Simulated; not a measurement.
With DFT-PBEsol with PAW potentials, W in the bcc (W type) structure (Im-3m) relaxes to a = 3.154 Å.

Electronic character: metallic (no gap).

Measured, for comparison: a (Å) 3.160 [static lattice; 0 K; as given in Daniel Mejia-Rodriguez, S. B. Trickey, Physical review. B. (2018), arXiv:1807.09216] against 3.154. The calculation is for a static lattice.

The cell was relaxed with PBEsol under the symmetry of its start. The run is not spin-polarised. Scalar-relativistic: spin–orbit coupling is off unless named, which matters more the heavier the elements.

Potentials: the later of the program's two PAW sets.
